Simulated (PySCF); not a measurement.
PySCF input (M06-L/def2-TZVPD):

```python
from pyscf import gto, scf, dft

mol = gto.M(
    atom='''
    C    -0.01183665    0.99144419    0.16305088
    C     1.48020722    0.71088388    0.05518583
    Cl   -0.83320109   -0.80067899   -0.03691672
    H    -0.32290259    1.38674071   -0.81937582
    H     1.98476567    1.68889719    0.00569105
    H     1.86225212    0.20273138    0.94920951
    H     1.83008002    0.11920500   -0.81736090
    ''',
    basis='def2-tzvpd',
    charge=-1,
    spin=0,
    verbose=4,
)

mf = dft.RKS(mol, xc='m06l').density_fit(auxbasis='def2-universal-jkfit')
mf.grids.level = 4
mf.conv_tol = 1e-9
mf.max_cycle = 100
mf.max_memory = 1500
mf.kernel()
if not mf.converged:
    mf = mf.newton()
    mf.kernel(mf.make_rdm1())
mf.analyze()
```

Output:

```
PySCF version 2.14.0

[INPUT] verbose = 4
[INPUT] num. atoms = 7
[INPUT] num. electrons = 34
[INPUT] charge = -1
[INPUT] spin (= nelec alpha-beta = 2S) = 0
[INPUT] symmetry False subgroup None
[INPUT] Mole.unit = angstrom
[INPUT] Symbol           X                Y                Z      unit          X                Y                Z       unit  Magmom
[INPUT]  1 C     -0.011836650000   0.991444190000   0.163050880000 AA   -0.022368026732   1.873557986891   0.308121507569 Bohr   0.0
[INPUT]  2 C      1.480207220000   0.710883880000   0.055185830000 AA    2.797186253404   1.343375839568   0.104286104657 Bohr   0.0
[INPUT]  3 Cl    -0.833201090000  -0.800678990000  -0.036916720000 AA   -1.574521866789  -1.513064004793  -0.069762490217 Bohr   0.0
[INPUT]  4 H     -0.322902590000   1.386740710000  -0.819375820000 AA   -0.610197460013   2.620560147685  -1.548395892891 Bohr   0.0
[INPUT]  5 H      1.984765670000   1.688897190000   0.005691050000 AA    3.750663537739   3.191553141648   0.010754525861 Bohr   0.0
[INPUT]  6 H      1.862252120000   0.202731380000   0.949209510000 AA    3.519146481691   0.383106785055   1.793746008733 Bohr   0.0
[INPUT]  7 H      1.830080020000   0.119205000000  -0.817360900000 AA    3.458350023839   0.225264802679  -1.544588245928 Bohr   0.0

nuclear repulsion = 90.3543069278993
number of shells = 62
number of NR pGTOs = 220
number of NR cGTOs = 156
basis = def2-tzvpd
ecp = {}

******** <class 'pyscf.df.df_jk.DFRKS'> ********
method = DFRKS
initial guess = minao
damping factor = 0
level_shift factor = 0
DIIS = <class 'pyscf.scf.diis.CDIIS'>
diis_start_cycle = 1
diis_space = 8
diis_damp = 0
SCF conv_tol = 1e-09
SCF conv_tol_grad = None
SCF max_cycles = 100
direct_scf = False
XC library pyscf.dft.libxc version 7.1.2
    S. Lehtola, C. Steigemann, M. J. T. Oliveira, and M. A. L. Marques,  SoftwareX 7, 1–5 (2018)
XC functionals = m06l
    Y. Zhao and D. G. Truhlar,  J. Chem. Phys. 125, 194101 (2006)
    Y. Zhao and D. G. Truhlar,  J. Chem. Phys. 125, 194101 (2006)
    Y. Zhao and D. G. Truhlar,  Theor. Chem. Acc. 120, 215 (2008)
radial grids:
    Treutler-Ahlrichs [JCP 102, 346 (1995); DOI:10.1063/1.469408] (M4) radial grids

becke partition: Becke, JCP 88, 2547 (1988); DOI:10.1063/1.454033
pruning grids: <function nwchem_prune>
grids dens level: 4
symmetrized grids: False
atomic radii adjust function: <function treutler_atomic_radii_adjust>
small_rho_cutoff = 0
Set gradient conv threshold to 3.16228e-05
Initial guess from minao.
tot grids = 148744
init E= -538.634604466011
  HOMO = -0.233595788398659  LUMO = -0.0826753394676096  gap/eV = 4.10675
cycle= 1 E= -538.701557139976  delta_E= -0.067  |g|= 0.519  |ddm|= 2.88
  HOMO = 0.157222010767356  LUMO = 0.169611166375651  gap/eV = 0.33713
[...]
cycle= 12 E= -538.798062721816  delta_E= -7.32e-10  |g|= 1.98e-05  |ddm|= 0.00122
  HOMO = 0.0578960628119347  LUMO = 0.151559783588332  gap/eV = 2.54872
Extra cycle  E= -538.798062721787  delta_E= 2.91e-11  |g|= 2.4e-05  |ddm|= 0.000836
converged SCF energy = -538.798062721787
**** SCF Summaries ****
Total Energy =                        -538.798062721786778
Nuclear Repulsion Energy =              90.354306927899273
One-electron Energy =                 -927.519618941523618
Two-electron Energy =                  298.367249291837481
Two-electron Coulomb Energy =          339.122810161072380
DFT Exchange-Correlation Energy =      -40.755560869234913
HOMO-LUMO gap [eV] =                     2.548719662116054
**** MO energy ****
MO #1   energy= -100.931368829216  occ= 2
MO #2   energy= -9.85707896531958  occ= 2
MO #3   energy= -9.84160882948252  occ= 2
MO #4   energy= -9.1600822980069   occ= 2
MO #5   energy= -6.86651150141057  occ= 2
MO #6   energy= -6.86023882787727  occ= 2
MO #7   energy= -6.8600295791164   occ= 2
MO #8   energy= -0.556700107753166 occ= 2
MO #9   energy= -0.488954574664188 occ= 2
MO #10  energy= -0.329857430115212 occ= 2
MO #11  energy= -0.197150078966951 occ= 2
MO #12  energy= -0.188148341757421 occ= 2
MO #13  energy= -0.131731281888477 occ= 2
MO #14  energy= -0.104470388937429 occ= 2
MO #15  energy= -0.0653232450209953 occ= 2
MO #16  energy= -0.0495661218751996 occ= 2
MO #17  energy= 0.0578960628119347 occ= 2
MO #18  energy= 0.151559783588332  occ= 0
MO #19  energy= 0.164980058964672  occ= 0
MO #20  energy= 0.180408271524772  occ= 0
MO #21  energy= 0.188489500537911  occ= 0
MO #22  energy= 0.194943463742447  occ= 0
MO #23  energy= 0.224226258250511  occ= 0
MO #24  energy= 0.234286714469404  occ= 0
MO #25  energy= 0.253166083868265  occ= 0
MO #26  energy= 0.278365006046218  occ= 0
MO #27  energy= 0.293434546669575  occ= 0
MO #28  energy= 0.294412979450606  occ= 0
MO #29  energy= 0.312146431195453  occ= 0
MO #30  energy= 0.327928061341065  occ= 0
MO #31  energy= 0.349397125050389  occ= 0
MO #32  energy= 0.35637523386391   occ= 0
MO #33  energy= 0.368844900235329  occ= 0
MO #34  energy= 0.381297851774128  occ= 0
MO #35  energy= 0.394614372371793  occ= 0
MO #36  energy= 0.399393323961669  occ= 0
MO #37  energy= 0.405789202327928  occ= 0
MO #38  energy= 0.410731774112597  occ= 0
MO #39  energy= 0.416497373945229  occ= 0
MO #40  energy= 0.428592697895282  occ= 0
MO #41  energy= 0.43847105006015   occ= 0
MO #42  energy= 0.444662282063375  occ= 0
MO #43  energy= 0.456791997030176  occ= 0
MO #44  energy= 0.467168753000203  occ= 0
MO #45  energy= 0.478601751482289  occ= 0
MO #46  energy= 0.480667349511194  occ= 0
MO #47  energy= 0.495238897496017  occ= 0
MO #48  energy= 0.500373175670685  occ= 0
MO #49  energy= 0.518111129135783  occ= 0
MO #50  energy= 0.542504522212228  occ= 0
MO #51  energy= 0.554333532411096  occ= 0
MO #52  energy= 0.565648029308403  occ= 0
MO #53  energy= 0.577653592550626  occ= 0
MO #54  energy= 0.58202585344168   occ= 0
MO #55  energy= 0.594421760966843  occ= 0
MO #56  energy= 0.605502809391412  occ= 0
MO #57  energy= 0.633723101564001  occ= 0
MO #58  energy= 0.670010795840463  occ= 0
MO #59  energy= 0.675039918568803  occ= 0
MO #60  energy= 0.70746752724633   occ= 0
MO #61  energy= 0.733521440957464  occ= 0
MO #62  energy= 0.76241841763886   occ= 0
MO #63  energy= 0.771656399979474  occ= 0
MO #64  energy= 0.786934972125642  occ= 0
MO #65  energy= 0.809922362563092  occ= 0
MO #66  energy= 0.828019297256077  occ= 0
MO #67  energy= 0.840475931010075  occ= 0
MO #68  energy= 0.844962836461418  occ= 0
MO #69  energy= 0.859249281234886  occ= 0
MO #70  energy= 0.863422194008977  occ= 0
MO #71  energy= 0.877955239067684  occ= 0
MO #72  energy= 0.892549697172925  occ= 0
MO #73  energy= 0.898938472161024  occ= 0
MO #74  energy= 0.949694414520497  occ= 0
MO #75  energy= 0.984010954751359  occ= 0
MO #76  energy= 1.0003819619885    occ= 0
MO #77  energy= 1.08572653391247   occ= 0
MO #78  energy= 1.09900652816203   occ= 0
MO #79  energy= 1.13446832988897   occ= 0
MO #80  energy= 1.21231740633761   occ= 0
MO #81  energy= 1.30866635245143   occ= 0
MO #82  energy= 1.36398871252805   occ= 0
MO #83  energy= 1.37569852746208   occ= 0
MO #84  energy= 1.41902593280917   occ= 0
MO #85  energy= 1.44538593847744   occ= 0
MO #86  energy= 1.53191029602517   occ= 0
MO #87  energy= 1.61882485031538   occ= 0
MO #88  energy= 1.80716548906783   occ= 0
MO #89  energy= 1.90018942057056   occ= 0
MO #90  energy= 1.95109636541125   occ= 0
MO #91  energy= 1.95795891260657   occ= 0
MO #92  energy= 1.97823066699018   occ= 0
MO #93  energy= 1.99187217987744   occ= 0
MO #94  energy= 2.03485130372297   occ= 0
MO #95  energy= 2.08174036649078   occ= 0
MO #96  energy= 2.13278982631414   occ= 0
MO #97  energy= 2.17444503214569   occ= 0
MO #98  energy= 2.19597917765526   occ= 0
MO #99  energy= 2.21454101455947   occ= 0
MO #100 energy= 2.2395975922197    occ= 0
MO #101 energy= 2.24354363203374   occ= 0
MO #102 energy= 2.27222864091705   occ= 0
MO #103 energy= 2.28875836162406   occ= 0
MO #104 energy= 2.29680419316449   occ= 0
MO #105 energy= 2.33543402914656   occ= 0
MO #106 energy= 2.34497250022732   occ= 0
MO #107 energy= 2.37392408041158   occ= 0
```
